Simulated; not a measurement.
# BSi₂ (quartet): PBE, r2SCAN, PBE0, B3LYP, wB97M-V, B2PLYP over vertical spin and charge gaps, cc-pVTZ

How well do these functionals follow the top wave-function level for BSi₂ (quartet) over vertical spin and charge gaps?

Program: an electronic-structure code, Gaussian basis. Level of theory: cc-pVTZ, all electrons in the functionals, frozen cores in the correlation of double hybrids and RPA. These are calculated values, not measurements.

To be run: PBE, r2SCAN, PBE0, B3LYP, wB97M-V, B2PLYP, at charge 0, quartet; charge 0, doublet; charge 0, sextet; charge 1, triplet; charge 1, quintet.

5 further runs of the same task are left out: 5 set aside as unsound or not needed.

**1. What is computed**

The geometry is a PBE0/def2-TZVP stationary point (not a proven minimum).

3 atoms, charge 0, spin multiplicity 4.

Atoms are counted from 1 here; the program's logs count them from 0.

Bond lengths: Si1–B2 1.955 Å, B2–Si3 1.955 Å. Angles: Si1–B2–Si3 180.0°.

Geometry (Å):

```xyz
3
charge 0, multiplicity 4
Si    0.00000    0.00000    1.95450
B     0.00000    0.00000    0.00000
Si    0.00000    0.00000   -1.95450
```

No dispersion term is added; wB97M-V holds VV10 nonlocal correlation. B3LYP takes the VWN-RPA correlation.

The geometry shown and the zero of energy belong to the point charge 0, quartet. The yardstick, UCCSD(T), and other wave-function levels (R restricted, U unrestricted, valence and pair active spaces) come from earlier runs.

**2. PBE, charge 0, quartet**

Contents of in.yaml:

```yaml
crystal:
  periodic: [false, false, false]
  atoms:
    - {symbol: Si, position_ang: [0.000000, 0.000000, 1.954501]}
    - {symbol: B, position_ang: [0.000000, 0.000000, 0.000000]}
    - {symbol: Si, position_ang: [0.000000, 0.000000, -1.954501]}
basis:
  gaussian: {orbitals: cc-pVTZ}
magnetization: {spin_polarized: true, initial_magnetization: 3}
hamiltonian: {xc: {name: PBE}}
output: {orbitals: {seedname: orbitals}}
```

On the command line:

```
$ dft run in.yaml --threads 2 --pin off --events-out ev --progress --plain --max-ram 24576MiB --backend cuda --devices 0, --max-vram 18GiB
```

The log of the run, cut to the lines that bear on the results:

```text
Functional definition: PBE
  name "PBE"
  cite "Perdew, Burke & Ernzerhof, Phys. Rev. Lett. 77, 3865 (1996) doi:10.1103/PhysRevLett.77.3865"
  parent pbe
[...]
762 factors; their error is unknown
[...]
mean field -16417.03169035 eV, -603.3147867565 hartree, gradient 4.2e-6 eV, S^2 3.763065; 13 other end points of the search recorded, 0 dependent functions left out
reference -16417.03171935 eV, -603.3147878224 hartree; 18, 15 occupied and 80, 83 virtual orbitals, 762 factors
Total energy: -16417.03171935 eV, -603.3147878224 hartree
```

Wall time 9.5 s (1 × H100 (card shared with other runs) with 2 threads of AMD EPYC 7R13, shared host); peak host memory 0.74 GiB.

From the report: ⟨S²⟩ of the determinant 3.763 (pure quartet: 3.75).

**3. PBE, charge 0, doublet**

in.yaml, as its differences from that of step 2:

```diff
@@ -8,3 +8,3 @@
   gaussian: {orbitals: cc-pVTZ}
-magnetization: {spin_polarized: true, initial_magnetization: 3}
+magnetization: {spin_polarized: true, initial_magnetization: 1}
 hamiltonian: {xc: {name: PBE}}
```

The command is unchanged.

The log of the run, cut to the lines that bear on the results:

```text
Functional definition: PBE
  name "PBE"
  cite "Perdew, Burke & Ernzerhof, Phys. Rev. Lett. 77, 3865 (1996) doi:10.1103/PhysRevLett.77.3865"
  parent pbe
[...]
762 factors; their error is unknown
[...]
mean field -16417.85517105 eV, -603.3450491141 hartree, gradient 3.6e-6 eV, S^2 0.753613; 11 other end points of the search recorded, 0 dependent functions left out
reference -16417.85519797 eV, -603.3450501033 hartree; 17, 16 occupied and 81, 82 virtual orbitals, 762 factors
Total energy: -16417.85519797 eV, -603.3450501033 hartree
```

Wall time 10 s (1 × H100 (card shared with other runs) with 2 threads of AMD EPYC 7R13, shared host); peak host memory 0.75 GiB.

From the report: ⟨S²⟩ of the determinant 0.754 (pure doublet: 0.75).

From charge 0, quartet: -79.5 kJ/mol.

**4. PBE, charge 0, sextet**

in.yaml, as its differences from that of step 3:

```diff
@@ -8,3 +8,3 @@
   gaussian: {orbitals: cc-pVTZ}
-magnetization: {spin_polarized: true, initial_magnetization: 1}
+magnetization: {spin_polarized: true, initial_magnetization: 5}
 hamiltonian: {xc: {name: PBE}}
```

Same command.

The log of the run, cut to the lines that bear on the results:

```text
Functional definition: PBE
  name "PBE"
  cite "Perdew, Burke & Ernzerhof, Phys. Rev. Lett. 77, 3865 (1996) doi:10.1103/PhysRevLett.77.3865"
  parent pbe
[...]
762 factors; their error is unknown
[...]
mean field -16416.12319944 eV, -603.2814003313 hartree, gradient 4.9e-5 eV, S^2 8.753840; 1 other end points of the search recorded, 0 dependent functions left out
reference -16416.12322970 eV, -603.2814014436 hartree; 19, 14 occupied and 79, 84 virtual orbitals, 762 factors
Total energy: -16416.12322970 eV, -603.2814014436 hartree
```

Wall time 4.6 s (1 × H100 (card shared with other runs) with 2 threads of AMD EPYC 7R13, shared host); peak host memory 0.74 GiB.

From the report: ⟨S²⟩ of the determinant 8.754 (pure sextet: 8.75).

From charge 0, quartet: +87.7 kJ/mol.

**5. PBE, charge 1, triplet**

in.yaml, as its differences from that of step 4:

```diff
@@ -8,3 +8,4 @@
   gaussian: {orbitals: cc-pVTZ}
-magnetization: {spin_polarized: true, initial_magnetization: 5}
+total_charge: 1
+magnetization: {spin_polarized: true, initial_magnetization: 2}
 hamiltonian: {xc: {name: PBE}}
```

Same command.

The log of the run, cut to the lines that bear on the results:

```text
Functional definition: PBE
  name "PBE"
  cite "Perdew, Burke & Ernzerhof, Phys. Rev. Lett. 77, 3865 (1996) doi:10.1103/PhysRevLett.77.3865"
  parent pbe
[...]
762 factors; their error is unknown
[...]
mean field -16410.04167909 eV, -603.0579085807 hartree, gradient 9.9e-6 eV, S^2 2.007723; 11 other end points of the search recorded, 0 dependent functions left out
reference -16410.04171302 eV, -603.0579098276 hartree; 17, 15 occupied and 81, 83 virtual orbitals, 762 factors
Total energy: -16410.04171302 eV, -603.0579098276 hartree
```

It took 9 s on 1 × H100 (card shared with other runs) with 2 threads of AMD EPYC 7R13, shared host; peak host memory 0.75 GiB.

From the report: ⟨S²⟩ of the determinant 2.008 (pure triplet: 2.00).

From charge 0, quartet: +674.4 kJ/mol.

**6. PBE, charge 1, quintet**

in.yaml, as its differences from that of step 5:

```diff
@@ -9,3 +9,3 @@
 total_charge: 1
-magnetization: {spin_polarized: true, initial_magnetization: 2}
+magnetization: {spin_polarized: true, initial_magnetization: 4}
 hamiltonian: {xc: {name: PBE}}
```

Launched as before.

The log of the run, cut to the lines that bear on the results:

```text
Functional definition: PBE
  name "PBE"
  cite "Perdew, Burke & Ernzerhof, Phys. Rev. Lett. 77, 3865 (1996) doi:10.1103/PhysRevLett.77.3865"
  parent pbe
[...]
762 factors; their error is unknown
[...]
mean field -16408.90771645 eV, -603.0162362224 hartree, gradient 1.1e-5 eV, S^2 6.003436; 9 other end points of the search recorded, 0 dependent functions left out
reference -16408.90775094 eV, -603.0162374900 hartree; 18, 14 occupied and 80, 84 virtual orbitals, 762 factors
Total energy: -16408.90775094 eV, -603.0162374900 hartree
```

Run time: 5.5 s. Hardware: 1 × H100 (card shared with other runs) with 2 threads of AMD EPYC 7R13, shared host; peak host memory 0.74 GiB.

From the report: ⟨S²⟩ of the determinant 6.003 (pure quintet: 6.00).

From charge 0, quartet: +783.8 kJ/mol.

**7. r2SCAN, charge 0, quartet**

in.yaml, as its differences from that of step 6:

```diff
@@ -8,5 +8,3 @@
   gaussian: {orbitals: cc-pVTZ}
-total_charge: 1
-magnetization: {spin_polarized: true, initial_magnetization: 4}
-hamiltonian: {xc: {name: PBE}}
-output: {orbitals: {seedname: orbitals}}
+magnetization: {spin_polarized: true, initial_magnetization: 3}
+hamiltonian: {xc: {name: r2SCAN}}
```

The command is unchanged.

The log of the run, cut to the lines that bear on the results:

```text
Functional definition: r2SCAN
  name "r2SCAN"
  cite "Furness, Kaplan, Ning, Perdew & Sun, J. Phys. Chem. Lett. 11, 8208 (2020) doi:10.1021/acs.jpclett.0c02405"
  cite "Furness, Kaplan, Ning, Perdew & Sun, J. Phys. Chem. Lett. 11, 9248 (2020) doi:10.1021/acs.jpclett.0c03077"
  parent r2scan
[...]
762 factors; their error is unknown
[...]
mean field -16424.07172842 eV, -603.5735033839 hartree, gradient 5.9e-6 eV, S^2 3.774716; 13 other end points of the search recorded, 0 dependent functions left out
reference -16424.07173971 eV, -603.5735037986 hartree; 18, 15 occupied and 80, 83 virtual orbitals, 762 factors
Total energy: -16424.07173971 eV, -603.5735037986 hartree
```

Wall time 11 s (1 × H100 (card shared with other runs) with 2 threads of AMD EPYC 7R13, shared host); peak host memory 0.77 GiB.

From the report: ⟨S²⟩ of the determinant 3.775 (pure quartet: 3.75).

**8. r2SCAN, charge 0, doublet**

in.yaml, as its differences from that of step 7:

```diff
@@ -8,3 +8,3 @@
   gaussian: {orbitals: cc-pVTZ}
-magnetization: {spin_polarized: true, initial_magnetization: 3}
+magnetization: {spin_polarized: true, initial_magnetization: 1}
 hamiltonian: {xc: {name: r2SCAN}}
```

Launched as before.

The log of the run, cut to the lines that bear on the results:

```text
Functional definition: r2SCAN
  name "r2SCAN"
  cite "Furness, Kaplan, Ning, Perdew & Sun, J. Phys. Chem. Lett. 11, 8208 (2020) doi:10.1021/acs.jpclett.0c02405"
  cite "Furness, Kaplan, Ning, Perdew & Sun, J. Phys. Chem. Lett. 11, 9248 (2020) doi:10.1021/acs.jpclett.0c03077"
  parent r2scan
[...]
762 factors; their error is unknown
[...]
mean field -16424.74832888 eV, -603.5983679922 hartree, gradient 3.8e-6 eV, S^2 0.980981; 14 other end points of the search recorded, 0 dependent functions left out
reference -16424.74833979 eV, -603.5983683931 hartree; 17, 16 occupied and 81, 82 virtual orbitals, 762 factors
Total energy: -16424.74833979 eV, -603.5983683931 hartree
```

Wall time 15 s (1 × H100 (card shared with other runs) with 2 threads of AMD EPYC 7R13, shared host); peak host memory 0.78 GiB.

From the report: ⟨S²⟩ of the determinant 0.981 (pure doublet: 0.75).

From charge 0, quartet: -65.3 kJ/mol.

**9. r2SCAN, charge 0, sextet**

in.yaml, as its differences from that of step 8:

```diff
@@ -8,3 +8,4 @@
   gaussian: {orbitals: cc-pVTZ}
-magnetization: {spin_polarized: true, initial_magnetization: 1}
+magnetization: {spin_polarized: true, initial_magnetization: 5}
 hamiltonian: {xc: {name: r2SCAN}}
+output: {forces: true}
```

The command is unchanged.

The log of the run:

```text
Functional definition: r2SCAN
  name "r2SCAN"
  cite "Furness, Kaplan, Ning, Perdew & Sun, J. Phys. Chem. Lett. 11, 8208 (2020) doi:10.1021/acs.jpclett.0c02405"
  cite "Furness, Kaplan, Ning, Perdew & Sun, J. Phys. Chem. Lett. 11, 9248 (2020) doi:10.1021/acs.jpclett.0c03077"
  parent r2scan
  parameter k0 = 0.174
  parameter k1 = 0.065
  parameter a1 = 4.9479
  exchange = r2scan_x(k0 = k0, k1 = k1, a1 = a1)
  correlation = r2scan_c
762 factors; their error is unknown
mean field evaluation 1: about -16421.2564 eV, gradient 1.6e1 eV
mean field evaluation 2: about -16415.3685 eV, gradient 2.8e1 eV
mean field evaluation 4: about -16423.2734 eV, gradient 4.9e-1 eV
mean field evaluation 8: about -16423.2330 eV, gradient 6.4e-3 eV
mean field evaluation 16: about -16421.7546 eV, gradient 3.0e0 eV
mean field -16423.23302532 eV, -603.5426816134 hartree, gradient 2.0e-5 eV, S^2 8.757579; 1 other end points of the search recorded, 0 dependent functions left out
the calculation of the forces begins
reference -16423.23303671 eV, -603.5426820319 hartree; 19, 14 occupied and 79, 84 virtual orbitals, 762 factors
Total energy: -16423.23303671 eV, -603.5426820319 hartree
Atom 0 at     0.000000     0.000000     1.954501 Å, force    -0.000000    -0.000000     0.279889 eV/Å
Atom 1 at     0.000000     0.000000     0.000000 Å, force     0.000000     0.000000    -0.000000 eV/Å
Atom 2 at     0.000000     0.000000    -1.954501 Å, force    -0.000000    -0.000000    -0.279889 eV/Å
Dipole moment:    -0.000000     0.000000     0.000000 e Å
```

Run time: 6 s. Hardware: 1 × H100 (card shared with other runs) with 2 threads of AMD EPYC 7R13, shared host; peak host memory 0.76 GiB.

From the report: ⟨S²⟩ of the determinant 8.758 (pure sextet: 8.75).

From charge 0, quartet: +80.9 kJ/mol.

**10. r2SCAN, charge 1, triplet**

in.yaml, as its differences from that of step 9:

```diff
@@ -8,4 +8,4 @@
   gaussian: {orbitals: cc-pVTZ}
-magnetization: {spin_polarized: true, initial_magnetization: 5}
+total_charge: 1
+magnetization: {spin_polarized: true, initial_magnetization: 2}
 hamiltonian: {xc: {name: r2SCAN}}
-output: {forces: true}
```

Launched as before.

The log of the run, cut to the lines that bear on the results:

```text
Functional definition: r2SCAN
  name "r2SCAN"
  cite "Furness, Kaplan, Ning, Perdew & Sun, J. Phys. Chem. Lett. 11, 8208 (2020) doi:10.1021/acs.jpclett.0c02405"
  cite "Furness, Kaplan, Ning, Perdew & Sun, J. Phys. Chem. Lett. 11, 9248 (2020) doi:10.1021/acs.jpclett.0c03077"
  parent r2scan
[...]
762 factors; their error is unknown
[...]
mean field -16416.89481040 eV, -603.3097565112 hartree, gradient 5.7e-6 eV, S^2 2.014821; 7 other end points of the search recorded, 0 dependent functions left out
reference -16416.89482249 eV, -603.3097569555 hartree; 17, 15 occupied and 81, 83 virtual orbitals, 762 factors
Total energy: -16416.89482249 eV, -603.3097569555 hartree
```

Run time: 8 s. Hardware: 1 × H100 (card shared with other runs) with 2 threads of AMD EPYC 7R13, shared host; peak host memory 0.77 GiB.

From the report: ⟨S²⟩ of the determinant 2.015 (pure triplet: 2.00).

From charge 0, quartet: +692.5 kJ/mol.

**11. r2SCAN, charge 1, quintet**

in.yaml, as its differences from that of step 10:

```diff
@@ -9,3 +9,3 @@
 total_charge: 1
-magnetization: {spin_polarized: true, initial_magnetization: 2}
+magnetization: {spin_polarized: true, initial_magnetization: 4}
 hamiltonian: {xc: {name: r2SCAN}}
```

The command is unchanged.

The log of the run, cut to the lines that bear on the results:

```text
Functional definition: r2SCAN
  name "r2SCAN"
  cite "Furness, Kaplan, Ning, Perdew & Sun, J. Phys. Chem. Lett. 11, 8208 (2020) doi:10.1021/acs.jpclett.0c02405"
  cite "Furness, Kaplan, Ning, Perdew & Sun, J. Phys. Chem. Lett. 11, 9248 (2020) doi:10.1021/acs.jpclett.0c03077"
  parent r2scan
[...]
762 factors; their error is unknown
[...]
mean field -16415.85668429 eV, -603.2716060802 hartree, gradient 2.6e-5 eV, S^2 6.007104; 3 other end points of the search recorded, 0 dependent functions left out
reference -16415.85669669 eV, -603.2716065359 hartree; 18, 14 occupied and 80, 84 virtual orbitals, 762 factors
Total energy: -16415.85669669 eV, -603.2716065359 hartree
```

Run time: 4.9 s. Hardware: 1 × H100 (card shared with other runs) with 2 threads of AMD EPYC 7R13, shared host; peak host memory 0.76 GiB.

From the report: ⟨S²⟩ of the determinant 6.007 (pure quintet: 6.00).

From charge 0, quartet: +792.6 kJ/mol.

**12. PBE0, charge 0, quartet**

in.yaml, as its differences from that of step 11:

```diff
@@ -8,4 +8,4 @@
   gaussian: {orbitals: cc-pVTZ}
-total_charge: 1
-magnetization: {spin_polarized: true, initial_magnetization: 4}
-hamiltonian: {xc: {name: r2SCAN}}
+magnetization: {spin_polarized: true, initial_magnetization: 3}
+hamiltonian: {xc: {name: PBE0}}
+output: {orbitals: {seedname: orbitals}}
```

Launched as before.

The log of the run, cut to the lines that bear on the results:

```text
Functional definition: PBE0
  name "PBE0"
  cite "Adamo & Barone, J. Chem. Phys. 110, 6158 (1999) doi:10.1063/1.478522"
  cite "Perdew, Burke & Ernzerhof, Phys. Rev. Lett. 77, 3865 (1996) doi:10.1103/PhysRevLett.77.3865"
  parent pbe
[...]
780 factors; their error is unknown
[...]
mean field -16418.49007847 eV, -603.3683815314 hartree, gradient 8.6e-6 eV, S^2 3.765900; 5 other end points of the search recorded, 0 dependent functions left out
reference -16418.49010024 eV, -603.3683823315 hartree; 18, 15 occupied and 80, 83 virtual orbitals, 780 factors
Total energy: -16418.49010024 eV, -603.3683823315 hartree
```

Run time: 8.5 s. Hardware: 1 × H100 (card shared with other runs) with 2 threads of AMD EPYC 7R13, shared host; peak host memory 0.77 GiB.

From the report: ⟨S²⟩ of the determinant 3.766 (pure quartet: 3.75).

**13. PBE0, charge 0, doublet**

in.yaml, as its differences from that of step 12:

```diff
@@ -8,3 +8,3 @@
   gaussian: {orbitals: cc-pVTZ}
-magnetization: {spin_polarized: true, initial_magnetization: 3}
+magnetization: {spin_polarized: true, initial_magnetization: 1}
 hamiltonian: {xc: {name: PBE0}}
```

Same command.

The log of the run, cut to the lines that bear on the results:

```text
Functional definition: PBE0
  name "PBE0"
  cite "Adamo & Barone, J. Chem. Phys. 110, 6158 (1999) doi:10.1063/1.478522"
  cite "Perdew, Burke & Ernzerhof, Phys. Rev. Lett. 77, 3865 (1996) doi:10.1103/PhysRevLett.77.3865"
  parent pbe
[...]
780 factors; their error is unknown
[...]
mean field -16419.06692913 eV, -603.3895804022 hartree, gradient 1.4e-5 eV, S^2 1.019041; 7 other end points of the search recorded, 0 dependent functions left out
reference -16419.06694965 eV, -603.3895811563 hartree; 17, 16 occupied and 81, 82 virtual orbitals, 780 factors
Total energy: -16419.06694965 eV, -603.3895811563 hartree
```

Run time: 10 s. Hardware: 1 × H100 (card shared with other runs) with 2 threads of AMD EPYC 7R13, shared host; peak host memory 0.77 GiB.

From the report: ⟨S²⟩ of the determinant 1.019 (pure doublet: 0.75).

From charge 0, quartet: -55.7 kJ/mol.

**14. PBE0, charge 0, sextet**

in.yaml, as its differences from that of step 13:

```diff
@@ -8,4 +8,4 @@
   gaussian: {orbitals: cc-pVTZ}
-magnetization: {spin_polarized: true, initial_magnetization: 1}
+magnetization: {spin_polarized: true, initial_magnetization: 5}
 hamiltonian: {xc: {name: PBE0}}
-output: {orbitals: {seedname: orbitals}}
+output: {forces: true, orbitals: {seedname: orbitals}}
```

The command is unchanged.

The log of the run, cut to the lines that bear on the results:

```text
Functional definition: PBE0
  name "PBE0"
  cite "Adamo & Barone, J. Chem. Phys. 110, 6158 (1999) doi:10.1063/1.478522"
  cite "Perdew, Burke & Ernzerhof, Phys. Rev. Lett. 77, 3865 (1996) doi:10.1103/PhysRevLett.77.3865"
  parent pbe
[...]
780 factors; their error is unknown
[...]
mean field -16417.42199330 eV, -603.3291301254 hartree, gradient 7.4e-6 eV, S^2 8.752487; 1 other end points of the search recorded, 0 dependent functions left out
[...]
reference -16417.42201617 eV, -603.3291309660 hartree; 19, 14 occupied and 79, 84 virtual orbitals, 780 factors
Total energy: -16417.42201617 eV, -603.3291309660 hartree
Atom 0 at     0.000000     0.000000     1.954501 Å, force    -0.000000     0.000000     0.249522 eV/Å
Atom 1 at     0.000000     0.000000     0.000000 Å, force     0.000000    -0.000000    -0.000000 eV/Å
Atom 2 at     0.000000     0.000000    -1.954501 Å, force    -0.000000     0.000000    -0.249522 eV/Å
Dipole moment:    -0.000000     0.000000     0.000000 e Å
```

It took 5.5 s on 1 × H100 (card shared with other runs) with 2 threads of AMD EPYC 7R13, shared host; peak host memory 0.78 GiB.

From the report: ⟨S²⟩ of the determinant 8.752 (pure sextet: 8.75).

From charge 0, quartet: +103.1 kJ/mol.

(Part 1 of 3 ends here.)
